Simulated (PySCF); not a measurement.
CH$_{3}$F, triplet, at the geometry of the source list (a higher spin typed on purpose: for a closed-shell molecule this is an excited state); R2SCAN/def2-SVP run with PySCF.

PySCF was given this input:
```python
from pyscf import gto, scf, dft

mol = gto.M(
    atom='''
C    -0.06860000    0.01030000    0.00720000
F     1.27240000   -0.19110000   -0.13290000
H    -0.32610000   -0.14440000    1.05580000
H    -0.29090000    1.03300000   -0.30030000
H    -0.58680000   -0.70780000   -0.62980000
''',
    basis='def2-svp',
    spin=2,
    verbose=4,
)

mf = dft.UKS(mol)
mf.xc = 'r2scan'
mf.conv_tol = 1e-12
mf.kernel()
```

It wrote (shortened):

```
PySCF version 2.14.0

[INPUT] verbose = 4
[INPUT] num. atoms = 5
[INPUT] num. electrons = 18
[INPUT] charge = 0
[INPUT] spin (= nelec alpha-beta = 2S) = 2
[INPUT] symmetry False subgroup None
[INPUT] Mole.unit = angstrom
[INPUT] Symbol           X                Y                Z      unit          X                Y                Z       unit  Magmom
[INPUT]  1 C     -0.068600000000   0.010300000000   0.007200000000 AA   -0.129635212145   0.019464179083   0.013606028097 Bohr   0.0
[INPUT]  2 F      1.272400000000  -0.191100000000  -0.132900000000 AA    2.404487520897  -0.361126662404  -0.251144601955 Bohr   0.0
[INPUT]  3 H     -0.326100000000  -0.144400000000   1.055800000000 AA   -0.616239689221  -0.272876452387   1.995172842316 Bohr   0.0
[INPUT]  4 H     -0.290900000000   1.033000000000  -0.300300000000 AA   -0.549721329636   1.952087086676  -0.567484755207 Bohr   0.0
[INPUT]  5 H     -0.586800000000  -0.707800000000  -0.629800000000 AA   -1.108891289895  -1.337548150967  -1.190149513251 Bohr   0.0

nuclear repulsion = 37.7476420864352
number of shells = 21
number of NR pGTOs = 69
number of NR cGTOs = 43
basis = def2-svp
ecp = {}

******** <class 'pyscf.dft.uks.UKS'> ********
method = UKS
initial guess = minao
damping factor = 0
level_shift factor = 0
DIIS = <class 'pyscf.scf.diis.CDIIS'>
diis_start_cycle = 1
diis_space = 8
diis_damp = 0
SCF conv_tol = 1e-12
SCF conv_tol_grad = None
SCF max_cycles = 50
direct_scf = True
direct_scf_tol = 1e-13
number electrons alpha = 10  beta = 8
XC library pyscf.dft.libxc version 7.1.2
    S. Lehtola, C. Steigemann, M. J. T. Oliveira, and M. A. L. Marques,  SoftwareX 7, 1–5 (2018)
XC functionals = r2scan
    J. W. Furness, A. D. Kaplan, J. Ning, J. P. Perdew, and J. Sun,  J. Phys. Chem. Lett. 11, 8208–8215 (2020)
    J. W. Furness, A. D. Kaplan, J. Ning, J. P. Perdew, and J. Sun,  J. Phys. Chem. Lett. 11, 9248–9248 (2020)
    J. W. Furness, A. D. Kaplan, J. Ning, J. P. Perdew, and J. Sun,  J. Phys. Chem. Lett. 11, 8208–8215 (2020)
    J. W. Furness, A. D. Kaplan, J. Ning, J. P. Perdew, and J. Sun,  J. Phys. Chem. Lett. 11, 9248–9248 (2020)
radial grids:
    Treutler-Ahlrichs [JCP 102, 346 (1995); DOI:10.1063/1.469408] (M4) radial grids

becke partition: Becke, JCP 88, 2547 (1988); DOI:10.1063/1.454033
pruning grids: <function nwchem_prune>
grids dens level: 3
symmetrized grids: False
atomic radii adjust function: <function treutler_atomic_radii_adjust>
small_rho_cutoff = 0
Set gradient conv threshold to 1e-06
tot grids = 57808
init E= -139.534423476053

cycle= 1 E= -139.180553126832  delta_E= 0.354  |g|= 0.198  |ddm|= 3.16

cycle= 2 E= -139.093040220613  delta_E= 0.0875  |g|= 0.511  |ddm|= 4.69

cycle= 3 E= -139.199430241288  delta_E= -0.106  |g|= 0.0616  |ddm|= 2.63

cycle= 4 E= -139.200599599039  delta_E= -0.00117  |g|= 0.0467  |ddm|= 0.227

cycle= 5 E= -139.201657788652  delta_E= -0.00106  |g|= 0.021  |ddm|= 0.631

cycle= 6 E= -139.201913256113  delta_E= -0.000255  |g|= 0.00882  |ddm|= 0.136

cycle= 7 E= -139.202032991103  delta_E= -0.00012  |g|= 0.00514  |ddm|= 0.208

cycle= 8 E= -139.202136438019  delta_E= -0.000103  |g|= 0.00488  |ddm|= 0.193

cycle= 9 E= -139.202152040716  delta_E= -1.56e-05  |g|= 0.0046  |ddm|= 0.0273

cycle= 10 E= -139.202230516882  delta_E= -7.85e-05  |g|= 0.00446  |ddm|= 0.128

cycle= 11 E= -139.2023606617  delta_E= -0.00013  |g|= 0.00265  |ddm|= 0.294

cycle= 12 E= -139.202351015057  delta_E= 9.65e-06  |g|= 0.00256  |ddm|= 0.0769

cycle= 13 E= -139.2023780078  delta_E= -2.7e-05  |g|= 0.00366  |ddm|= 0.271

cycle= 14 E= -139.202388495987  delta_E= -1.05e-05  |g|= 0.000889  |ddm|= 0.0662

cycle= 15 E= -139.202389127283  delta_E= -6.31e-07  |g|= 0.000396  |ddm|= 0.0206

cycle= 16 E= -139.202389265205  delta_E= -1.38e-07  |g|= 0.000246  |ddm|= 0.0195

cycle= 17 E= -139.202389348332  delta_E= -8.31e-08  |g|= 5.82e-05  |ddm|= 0.00972

cycle= 18 E= -139.202389353277  delta_E= -4.94e-09  |g|= 1.54e-05  |ddm|= 0.00173

cycle= 19 E= -139.202389353797  delta_E= -5.2e-10  |g|= 6.15e-06  |ddm|= 0.000878

cycle= 20 E= -139.202389353832  delta_E= -3.57e-11  |g|= 1.92e-06  |ddm|= 0.000154

cycle= 21 E= -139.202389353836  delta_E= -3.92e-12  |g|= 1.11e-06  |ddm|= 4.53e-05

cycle= 22 E= -139.202389353838  delta_E= -1.82e-12  |g|= 3.95e-07  |ddm|= 5.29e-05

cycle= 23 E= -139.202389353838  delta_E= -2.27e-13  |g|= 8.82e-08  |ddm|= 1.45e-05

Extra cycle  E= -139.202389353838  delta_E= 6.25e-13  |g|= 2.07e-07  |ddm|= 2.28e-06
converged SCF energy = -139.202389353838  <S^2> = 2.0043288  2S+1 = 3.0028845
```
